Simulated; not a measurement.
**AlBH2 (singlet): PBE0, B3LYP over a scan of the distance B1–Al2, 6-31G**

Aim: run AlBH2 (singlet) with these functionals over a scan of the distance B1–Al2, and hold them against the top wave-function level at the same points.

Program: an electronic-structure code, Gaussian basis. Level of theory: 6-31G, all electrons in the functionals. These are calculated values, not measurements.

To be run: PBE0, B3LYP, at 1.768 Å; 2.056 Å; 2.240 Å; 2.466 Å; 2.754 Å; 3.070 Å; 3.667 Å; 4.100 Å; 5.011 Å; 6.010 Å; 7.806 Å.

## 1. The geometry

The geometry derives from a PBE0/def2-TZVP stationary point (not a proven minimum). One bond is set to the value named and the two fragments are kept rigid.

4 atoms, charge 0, spin multiplicity 1.

Atoms are counted from 1 here; the program's logs count them from 0.

Bond lengths: B1–Al2 2.240 Å, B1–H3 1.206 Å, B1–H4 1.206 Å. Angles: Al2–B1–H3 123.6°, Al2–B1–H4 123.6°, H3–B1–H4 112.9°.

No dispersion term is added. B3LYP takes the VWN-RPA correlation.

The geometry shown and the zero of energy belong to the point 2.240 Å. The yardstick, FCI, and other wave-function levels (R restricted, U unrestricted, valence and pair active spaces) come from earlier runs.

## 2. PBE0, 1.768 Å

File in.yaml:

```yaml
crystal:
  periodic: [false, false, false]
  atoms:
    - {symbol: B, position_ang: [0.000000, 0.000000, 1.164565]}
    - {symbol: Al, position_ang: [0.000000, 0.000000, -0.603435]}
    - {symbol: H, position_ang: [0.000000, 1.004980, 1.831201]}
    - {symbol: H, position_ang: [0.000000, -1.004980, 1.831201]}
basis:
  gaussian: {orbitals: 6-31G}
magnetization: {spin_polarized: true, initial_magnetization: 0}
hamiltonian: {xc: {name: PBE0}}
output: {orbitals: {seedname: orbitals}}
```

Command:

```bash
$ dft run in.yaml --threads 1 --pin off --events-out ev --progress --plain --max-ram 3968MiB --backend cpu
```

What it wrote:

```text
Functional definition: PBE0
  name "PBE0"
  cite "Adamo & Barone, J. Chem. Phys. 110, 6158 (1999) doi:10.1063/1.478522"
  cite "Perdew, Burke & Ernzerhof, Phys. Rev. Lett. 77, 3865 (1996) doi:10.1103/PhysRevLett.77.3865"
  parent pbe
  parameter a = 0.25
  parameter kappa = 0.804
  parameter beta = 0.06672455060314922
  exchange = (1 - a)*pbe_x(kappa = kappa, mu = beta*pi^2/3) + a*exact_x
  correlation = pbe_c(beta = beta)
328 factors; integrals over basis functions are off by at most 2.5e-4 eV
mean field evaluation 1: about -7286.0114 eV, gradient 3.2e1 eV
mean field evaluation 2: about -7230.0057 eV, gradient 7.1e1 eV
mean field evaluation 4: about -7295.2149 eV, gradient 3.6e0 eV
mean field evaluation 8: about -7295.3932 eV, gradient 6.2e-1 eV
mean field evaluation 16: about -7295.3963 eV, gradient 8.7e-5 eV
mean field evaluation 32: about -7296.3106 eV, gradient 3.9e-5 eV
mean field evaluation 64: about -7295.3949 eV, gradient 8.8e-2 eV
mean field evaluation 96: about -7296.9209 eV, gradient 2.9e-1 eV
mean field evaluation 128: about -7296.9147 eV, gradient 1.0e-1 eV
mean field evaluation 160: about -7296.9232 eV, gradient 9.8e-6 eV
mean field -7296.92324946 eV, -268.1569833854 hartree, gradient 9.8e-6 eV, S^2 0.979428; 11 other end points of the search recorded, 0 dependent functions left out
reference -7296.92327340 eV, -268.1569842650 hartree; 10, 10 occupied and 16, 16 virtual orbitals, 328 factors
Total energy: -7296.92327340 eV, -268.1569842650 hartree
```

Run time: 5 s. Hardware: 1 thread of AMD EPYC 7R13, shared host.

From the report: ⟨S²⟩ of the determinant 0.979 (pure singlet: 0.00). The determinant is far from a pure spin state, so its energy mixes those of several spin states (harmless only where they are near-degenerate, as at dissociation).

Orbitals, density, ELF and potential are computed afterwards from the orbital file.

Frontier orbitals at PBE0/6-31G (alpha spin), with the share of their density that lies nearest to each atom:

```
orbital  energy (eV)                                   lies on
 HOMO-1        -9.44           H3, H4 about 36 % each; B1 25 %
   HOMO        -6.03                         Al2 70 %; B1 23 %
   LUMO        -2.83  Al2 51 %; B1 37 %; H3, H4 about 6 % each
```

ELF in a plane through or near 4 of the atoms.

Ten even steps from ' ' (0.00) to '@' (1.00):
```
                                                        
                                                        
                                                        
                            ::++##**--                  
      ..::::....          ::++%%@@@@@@**..              
    ::++****++--::......::==%%@@@@@@@@@@**..            
  ::++##%%%%##++--::::----**%%@@@@@@@@@@%%--            
::**%%@@@@@@**--....--##**##@@@@@@@@@@@@##::            
==%%@@@@@@##::::==--..%%##====##@@@@%%++::              
++%%@@@@@@**..++####--##**--++--##**++::..              
++%%@@@@@@**..++####--##**--++--##**++::..              
==%%@@@@@@##::..----..%%##++++##@@@@%%++::              
::**%%@@@@%%**--....--****##@@@@@@@@@@@@##::            
  ::++##%%%%##++--::::----**%%@@@@@@@@@@%%--            
  ..--++****++--::......::==%%@@@@@@@@@@**..            
      ..::::....          ::++%%@@@@%%**..              
                            ::++****==..                
                                                        
                                                        
                                                        
```
The map spans 8.5 Å across and 7.2 Å up, centred on the molecule. Atoms in the plane (x, y in Å): B1 (0.1, 0.0), Al2 (-1.7, 0.0), H3 (0.8, 1.0), H4 (0.8, -1.0).

log10 of the density (e/Å³) in the same plane.

Ten even steps from '0' (-4.0) to '9' (1.5):
```
0000000000000000000000000000
0000000000000000000000000000
0001111111111112211000000000
0111222222222233332210000000
1122233333333344443321000000
1223344444444455554432100000
2233444444455566665432100000
2334555555566667765433210000
2344556787666777765433210000
3344566899867887765433210000
3344566899767887765433210000
2344556788666777765433210000
2334555555566667765433210000
2233444444455566665432100000
1223344444444455554432100000
1122233333333344443321000000
0111222222222333332210000000
0001111111111111111000000000
0000000000000000000000000000
0000000000000000000000000000
```
The map spans 8.5 Å across and 7.2 Å up, centred on the molecule. Atoms in the plane (x, y in Å): B1 (0.1, 0.0), Al2 (-1.7, 0.0), H3 (0.8, 1.0), H4 (0.8, -1.0).

On the surface of density 0.002 e/bohr³ the electrostatic potential runs from -0.62 to 1.96 V.

The spin density lies nearest to Al2 56 %; B1 32 % (beta excess); H3, H4 about 6 % each (beta excess).

## 3. PBE0, 2.056 Å

File in.yaml:

```yaml
crystal:
  periodic: [false, false, false]
  atoms:
    - {symbol: B, position_ang: [0.000000, 0.000000, 1.359767]}
    - {symbol: Al, position_ang: [0.000000, 0.000000, -0.696233]}
    - {symbol: H, position_ang: [0.000000, 1.004980, 2.026403]}
    - {symbol: H, position_ang: [0.000000, -1.004980, 2.026403]}
basis:
  gaussian: {orbitals: 6-31G}
magnetization: {spin_polarized: true, initial_magnetization: 0}
hamiltonian: {xc: {name: PBE0}}
output: {orbitals: {seedname: orbitals}}
```

Launched as before.

What it wrote (excerpt; [...] marks lines left out):

```text
Functional definition: PBE0
  name "PBE0"
  cite "Adamo & Barone, J. Chem. Phys. 110, 6158 (1999) doi:10.1063/1.478522"
  cite "Perdew, Burke & Ernzerhof, Phys. Rev. Lett. 77, 3865 (1996) doi:10.1103/PhysRevLett.77.3865"
  parent pbe
[...]
328 factors; integrals over basis functions are off by at most 2.6e-4 eV
[...]
mean field -7297.93514358 eV, -268.1941698084 hartree, gradient 7.9e-6 eV, S^2 0.666364; 9 other end points of the search recorded, 0 dependent functions left out
reference -7297.93516741 eV, -268.1941706843 hartree; 10, 10 occupied and 16, 16 virtual orbitals, 328 factors
Total energy: -7297.93516741 eV, -268.1941706843 hartree
```

Run time: 2.5 s. Hardware: 1 thread of AMD EPYC 7R13, shared host.

From the report: ⟨S²⟩ of the determinant 0.666 (pure singlet: 0.00). The determinant is far from a pure spin state, so its energy mixes those of several spin states (harmless only where they are near-degenerate, as at dissociation).

## 4. PBE0, 2.240 Å

File in.yaml:

```yaml
crystal:
  periodic: [false, false, false]
  atoms:
    - {symbol: B, position_ang: [0.000000, 0.000000, 1.484785]}
    - {symbol: Al, position_ang: [0.000000, 0.000000, -0.755666]}
    - {symbol: H, position_ang: [0.000000, 1.004980, 2.151421]}
    - {symbol: H, position_ang: [0.000000, -1.004980, 2.151421]}
basis:
  gaussian: {orbitals: 6-31G}
magnetization: {spin_polarized: true, initial_magnetization: 0}
hamiltonian: {xc: {name: PBE0}}
output: {orbitals: {seedname: orbitals}}
```

Same command.

What it wrote (excerpt; [...] marks lines left out):

```text
Functional definition: PBE0
  name "PBE0"
  cite "Adamo & Barone, J. Chem. Phys. 110, 6158 (1999) doi:10.1063/1.478522"
  cite "Perdew, Burke & Ernzerhof, Phys. Rev. Lett. 77, 3865 (1996) doi:10.1103/PhysRevLett.77.3865"
  parent pbe
[...]
328 factors; integrals over basis functions are off by at most 2.6e-4 eV
[...]
mean field -7298.01953692 eV, -268.1972712064 hartree, gradient 1.2e-5 eV, S^2 0.426620; 8 other end points of the search recorded, 0 dependent functions left out
reference -7298.01956028 eV, -268.1972720649 hartree; 10, 10 occupied and 16, 16 virtual orbitals, 328 factors
Total energy: -7298.01956028 eV, -268.1972720649 hartree
```

It took 1.6 s on 1 thread of AMD EPYC 7R13, shared host.

From the report: ⟨S²⟩ of the determinant 0.427 (pure singlet: 0.00).

## 5. PBE0, 2.466 Å

File in.yaml:

```yaml
crystal:
  periodic: [false, false, false]
  atoms:
    - {symbol: B, position_ang: [0.000000, 0.000000, 1.637659]}
    - {symbol: Al, position_ang: [0.000000, 0.000000, -0.828341]}
    - {symbol: H, position_ang: [0.000000, 1.004980, 2.304295]}
    - {symbol: H, position_ang: [0.000000, -1.004980, 2.304295]}
basis:
  gaussian: {orbitals: 6-31G}
magnetization: {spin_polarized: true, initial_magnetization: 0}
hamiltonian: {xc: {name: PBE0}}
output: {forces: true, orbitals: {seedname: orbitals}}
```

The command is unchanged.

What it wrote (excerpt; [...] marks lines left out):

```text
Functional definition: PBE0
  name "PBE0"
  cite "Adamo & Barone, J. Chem. Phys. 110, 6158 (1999) doi:10.1063/1.478522"
  cite "Perdew, Burke & Ernzerhof, Phys. Rev. Lett. 77, 3865 (1996) doi:10.1103/PhysRevLett.77.3865"
  parent pbe
[...]
328 factors; integrals over basis functions are off by at most 2.6e-4 eV
[...]
mean field -7297.86286004 eV, -268.1915134372 hartree, gradient 8.8e-6 eV, S^2 0.134998; 5 other end points of the search recorded, 0 dependent functions left out
[...]
reference -7297.86288241 eV, -268.1915142595 hartree; 10, 10 occupied and 16, 16 virtual orbitals, 328 factors
Total energy: -7297.86288241 eV, -268.1915142595 hartree
Atom 0 at     0.000000     0.000000     1.637659 Å, force    -0.000000    -0.000000    -0.880355 eV/Å
Atom 1 at     0.000000     0.000000    -0.828341 Å, force     0.000000    -0.000000     1.075921 eV/Å
Atom 2 at     0.000000     1.004980     2.304295 Å, force     0.000000     0.127259    -0.097783 eV/Å
Atom 3 at     0.000000    -1.004980     2.304295 Å, force     0.000000    -0.127259    -0.097783 eV/Å
Dipole moment:    -0.000000     0.000000     0.002271 e Å
```

Wall time 1.9 s (1 thread of AMD EPYC 7R13, shared host).

From the report: ⟨S²⟩ of the determinant 0.135 (pure singlet: 0.00).

From 2.240 Å: +15.1 kJ/mol.

Orbitals, density, ELF and potential are computed afterwards from the orbital file.

Frontier orbitals at PBE0/6-31G (alpha spin), with the share of their density that lies nearest to each atom:

```
orbital  energy (eV)            lies on
 HOMO-1        -9.09  Al2 73 %; B1 17 %
   HOMO        -5.21  Al2 57 %; B1 32 %
   LUMO        -2.48  Al2 57 %; B1 32 %
```

ELF in a plane through or near 4 of the atoms.

Values, 10 rows by 14 columns:
```
0.00 0.00 0.00 0.00 0.00 0.00 0.00 0.00 0.00 0.00 0.00 0.00 0.00 0.00
0.00 0.00 0.01 0.01 0.00 0.00 0.00 0.01 0.05 0.02 0.00 0.00 0.00 0.00
0.00 0.19 0.62 0.53 0.11 0.01 0.03 0.44 0.97 0.95 0.15 0.00 0.00 0.00
0.18 0.94 0.98 0.93 0.53 0.28 0.38 0.87 1.00 1.00 0.80 0.00 0.00 0.00
0.79 1.00 0.99 0.18 0.40 0.64 0.92 0.42 0.97 0.86 0.27 0.00 0.00 0.00
0.84 1.00 0.97 0.22 0.77 0.49 0.95 0.53 0.79 0.60 0.12 0.00 0.00 0.00
0.55 0.99 0.99 0.75 0.24 0.63 0.76 0.90 1.00 0.99 0.66 0.00 0.00 0.00
0.06 0.76 0.93 0.85 0.36 0.11 0.16 0.76 1.00 1.00 0.66 0.00 0.00 0.00
0.00 0.04 0.22 0.21 0.04 0.00 0.01 0.17 0.72 0.57 0.01 0.00 0.00 0.00
0.00 0.00 0.00 0.00 0.00 0.00 0.00 0.00 0.00 0.00 0.00 0.00 0.00 0.00
```
The map spans 9.6 Å across and 7.2 Å up, centred on the molecule. Atoms in the plane (x, y in Å): B1 (0.3, 0.0), Al2 (-2.2, 0.0), H3 (0.9, 1.0), H4 (0.9, -1.0).

On the surface of density 0.002 e/bohr³ the electrostatic potential runs from -0.86 to 1.88 V.

The spin density lies nearest to Al2 57 % (both signs); B1 35 % (both signs).

## 6. PBE0, 2.754 Å

File in.yaml:

```yaml
crystal:
  periodic: [false, false, false]
  atoms:
    - {symbol: B, position_ang: [0.000000, 0.000000, 1.832861]}
    - {symbol: Al, position_ang: [0.000000, 0.000000, -0.921139]}
    - {symbol: H, position_ang: [0.000000, 1.004980, 2.499497]}
    - {symbol: H, position_ang: [0.000000, -1.004980, 2.499497]}
basis:
  gaussian: {orbitals: 6-31G}
magnetization: {spin_polarized: true, initial_magnetization: 0}
hamiltonian: {xc: {name: PBE0}}
output: {orbitals: {seedname: orbitals}}
```

Launched as before.

What it wrote (excerpt; [...] marks lines left out):

```text
Functional definition: PBE0
  name "PBE0"
  cite "Adamo & Barone, J. Chem. Phys. 110, 6158 (1999) doi:10.1063/1.478522"
  cite "Perdew, Burke & Ernzerhof, Phys. Rev. Lett. 77, 3865 (1996) doi:10.1103/PhysRevLett.77.3865"
  parent pbe
[...]
328 factors; integrals over basis functions are off by at most 2.7e-4 eV
[...]
mean field -7297.47121544 eV, -268.1771207639 hartree, gradient 3.3e-6 eV, S^2 0.000000; 3 other end points of the search recorded, 0 dependent functions left out
reference -7297.47123811 eV, -268.1771215971 hartree; 10, 10 occupied and 16, 16 virtual orbitals, 328 factors
Total energy: -7297.47123811 eV, -268.1771215971 hartree
```

Run time: 1.1 s. Hardware: 1 thread of AMD EPYC 7R13, shared host.

From the report: ⟨S²⟩ of the determinant 0.000 (pure singlet: 0.00).

From 2.240 Å: +52.9 kJ/mol.

## 7. PBE0, 3.070 Å

File in.yaml:

```yaml
crystal:
  periodic: [false, false, false]
  atoms:
    - {symbol: B, position_ang: [0.000000, 0.000000, 2.047041]}
    - {symbol: Al, position_ang: [0.000000, 0.000000, -1.022959]}
    - {symbol: H, position_ang: [0.000000, 1.004980, 2.713677]}
    - {symbol: H, position_ang: [0.000000, -1.004980, 2.713677]}
basis:
  gaussian: {orbitals: 6-31G}
magnetization: {spin_polarized: true, initial_magnetization: 0}
hamiltonian: {xc: {name: PBE0}}
output: {orbitals: {seedname: orbitals}}
```

The command is unchanged.

What it wrote (excerpt; [...] marks lines left out):

```text
Functional definition: PBE0
  name "PBE0"
  cite "Adamo & Barone, J. Chem. Phys. 110, 6158 (1999) doi:10.1063/1.478522"
  cite "Perdew, Burke & Ernzerhof, Phys. Rev. Lett. 77, 3865 (1996) doi:10.1103/PhysRevLett.77.3865"
  parent pbe
[...]
328 factors; integrals over basis functions are off by at most 2.7e-4 eV
[...]
mean field -7296.94828128 eV, -268.1579032878 hartree, gradient 1.9e-6 eV, S^2 0.000000; 3 other end points of the search recorded, 0 dependent functions left out
reference -7296.94830457 eV, -268.1579041436 hartree; 10, 10 occupied and 16, 16 virtual orbitals, 328 factors
Total energy: -7296.94830457 eV, -268.1579041436 hartree
```

Wall time 1.1 s (1 thread of AMD EPYC 7R13, shared host).

From the report: ⟨S²⟩ of the determinant 0.000 (pure singlet: 0.00).

From 2.240 Å: +103.4 kJ/mol.

## 8. PBE0, 3.667 Å

File in.yaml:

```yaml
crystal:
  periodic: [false, false, false]
  atoms:
    - {symbol: B, position_ang: [0.000000, 0.000000, 2.451678]}
    - {symbol: Al, position_ang: [0.000000, 0.000000, -1.215322]}
    - {symbol: H, position_ang: [0.000000, 1.004980, 3.118314]}
    - {symbol: H, position_ang: [0.000000, -1.004980, 3.118314]}
basis:
  gaussian: {orbitals: 6-31G}
magnetization: {spin_polarized: true, initial_magnetization: 0}
hamiltonian: {xc: {name: PBE0}}
output: {forces: true, orbitals: {seedname: orbitals}}
```

Launched as before.

What it wrote (excerpt; [...] marks lines left out):

```text
Functional definition: PBE0
  name "PBE0"
  cite "Adamo & Barone, J. Chem. Phys. 110, 6158 (1999) doi:10.1063/1.478522"
  cite "Perdew, Burke & Ernzerhof, Phys. Rev. Lett. 77, 3865 (1996) doi:10.1103/PhysRevLett.77.3865"
  parent pbe
[...]
328 factors; integrals over basis functions are off by at most 2.7e-4 eV
[...]
mean field -7296.05051481 eV, -268.1249109785 hartree, gradient 8.5e-6 eV, S^2 0.312846; 6 other end points of the search recorded, 0 dependent functions left out
[...]
reference -7296.05053970 eV, -268.1249118933 hartree; 10, 10 occupied and 16, 16 virtual orbitals, 328 factors
Total energy: -7296.05053970 eV, -268.1249118933 hartree
Atom 0 at     0.000000     0.000000     2.451678 Å, force    -0.000000    -0.000000    -0.400673 eV/Å
Atom 1 at     0.000000     0.000000    -1.215322 Å, force     0.000000     0.000000     1.050592 eV/Å
Atom 2 at     0.000000     1.004980     3.118314 Å, force     0.000000     0.264900    -0.324959 eV/Å
Atom 3 at     0.000000    -1.004980     3.118314 Å, force     0.000000    -0.264900    -0.324959 eV/Å
Dipole moment:     0.000000    -0.000000    -0.371141 e Å
```

Run time: 2.3 s. Hardware: 1 thread of AMD EPYC 7R13, shared host.

From the report: ⟨S²⟩ of the determinant 0.313 (pure singlet: 0.00).

From 2.240 Å: +190.0 kJ/mol.

## 9. PBE0, 4.100 Å

File in.yaml:

```yaml
crystal:
  periodic: [false, false, false]
  atoms:
    - {symbol: B, position_ang: [0.000000, 0.000000, 2.745159]}
    - {symbol: Al, position_ang: [0.000000, 0.000000, -1.354841]}
    - {symbol: H, position_ang: [0.000000, 1.004980, 3.411795]}
    - {symbol: H, position_ang: [0.000000, -1.004980, 3.411795]}
basis:
  gaussian: {orbitals: 6-31G}
magnetization: {spin_polarized: true, initial_magnetization: 0}
hamiltonian: {xc: {name: PBE0}}
output: {orbitals: {seedname: orbitals}}
```

Same command.

What it wrote (excerpt; [...] marks lines left out):

```text
Functional definition: PBE0
  name "PBE0"
  cite "Adamo & Barone, J. Chem. Phys. 110, 6158 (1999) doi:10.1063/1.478522"
  cite "Perdew, Burke & Ernzerhof, Phys. Rev. Lett. 77, 3865 (1996) doi:10.1103/PhysRevLett.77.3865"
  parent pbe
[...]
328 factors; integrals over basis functions are off by at most 2.7e-4 eV
[...]
mean field -7295.73607330 eV, -268.1133554663 hartree, gradient 8.1e-6 eV, S^2 0.691100; 13 other end points of the search recorded, 0 dependent functions left out
reference -7295.73610018 eV, -268.1133564540 hartree; 10, 10 occupied and 16, 16 virtual orbitals, 328 factors
Total energy: -7295.73610018 eV, -268.1133564540 hartree
```

It took 4 s on 1 thread of AMD EPYC 7R13, shared host.

From the report: ⟨S²⟩ of the determinant 0.691 (pure singlet: 0.00). The determinant is far from a pure spin state, so its energy mixes those of several spin states (harmless only where they are near-degenerate, as at dissociation).

From 2.240 Å: +220.3 kJ/mol.

## 10. PBE0, 5.011 Å

File in.yaml:

```yaml
crystal:
  periodic: [false, false, false]
  atoms:
    - {symbol: B, position_ang: [0.000000, 0.000000, 0.919432]}
    - {symbol: Al, position_ang: [0.000000, 0.000000, -4.091568]}
    - {symbol: H, position_ang: [0.000000, 1.004980, 1.586068]}
    - {symbol: H, position_ang: [0.000000, -1.004980, 1.586068]}
basis:
  gaussian: {orbitals: 6-31G}
magnetization: {spin_polarized: true, initial_magnetization: 0}
hamiltonian: {xc: {name: PBE0}}
output: {forces: true, orbitals: {seedname: orbitals}}
```

The command is unchanged.

What it wrote (excerpt; [...] marks lines left out):

```text
Functional definition: PBE0
  name "PBE0"
  cite "Adamo & Barone, J. Chem. Phys. 110, 6158 (1999) doi:10.1063/1.478522"
  cite "Perdew, Burke & Ernzerhof, Phys. Rev. Lett. 77, 3865 (1996) doi:10.1103/PhysRevLett.77.3865"
  parent pbe
[...]
328 factors; integrals over basis functions are off by at most 2.7e-4 eV
[...]
mean field -7295.51734104 eV, -268.1053172038 hartree, gradient 4.6e-9 eV, S^2 0.945640; 15 other end points of the search recorded, 0 dependent functions left out
[...]
reference -7295.51736936 eV, -268.1053182448 hartree; 10, 10 occupied and 16, 16 virtual orbitals, 328 factors
Total energy: -7295.51736936 eV, -268.1053182448 hartree
Atom 0 at     0.000000     0.000000     0.919432 Å, force    -0.000000     0.000000     0.929577 eV/Å
Atom 1 at     0.000000     0.000000    -4.091568 Å, force    -0.000000     0.000000     0.097687 eV/Å
Atom 2 at     0.000000     1.004980     1.586068 Å, force     0.000000     0.293547    -0.513632 eV/Å
Atom 3 at     0.000000    -1.004980     1.586068 Å, force     0.000000    -0.293547    -0.513632 eV/Å
Dipole moment:    -0.000000     0.000000    -0.035177 e Å
```

Wall time 7 s (1 thread of AMD EPYC 7R13, shared host).

From the report: ⟨S²⟩ of the determinant 0.946 (pure singlet: 0.00). The determinant is far from a pure spin state, so its energy mixes those of several spin states (harmless only where they are near-degenerate, as at dissociation).

From 2.240 Å: +241.4 kJ/mol.

Orbitals, density, ELF and potential are computed afterwards from the orbital file.

Frontier orbitals at PBE0/6-31G (alpha spin), with the share of their density that lies nearest to each atom:

```
orbital  energy (eV)                                    lies on
 HOMO-1        -8.17                                  Al2 100 %
   HOMO        -6.16            B1 78 %; H3, H4 about 11 % each
   LUMO        -1.86  B1 64 %; Al2 14 %; H3, H4 about 11 % each
```

ELF in a plane through or near 4 of the atoms.

Ten even steps from '0' (0.00) to '9' (1.00):
```
0000000000000000000000000000
0000000000000000000000000000
0000000000000000000000000000
0000000000000001775000000000
0022101121000004999300000000
1476544665100027999810000000
3788766887200258999930000000
6999623998203788999820000000
8999142799306985898300000000
8999176599307974375100000000
8999176599307974375100000000
8999132799306985898300000000
6999623998203788999820000000
3788766887200258999930000000
1466544665100027999810000000
0022101121000004999300000000
0000000000000001675000000000
0000000000000000000000000000
0000000000000000000000000000
0000000000000000000000000000
```
The map spans 13.4 Å across and 7.2 Å up, centred on the molecule. Atoms in the plane (x, y in Å): B1 (0.9, 0.0), Al2 (-4.1, 0.0), H3 (1.6, 1.0), H4 (1.6, -1.0).

On the surface of density 0.002 e/bohr³ the electrostatic potential runs from -1.21 V near B1 to 1.80 V near Al2.

The spin density lies nearest to Al2 49 % (beta excess); B1 43 %.

[end of part 1 of 2]
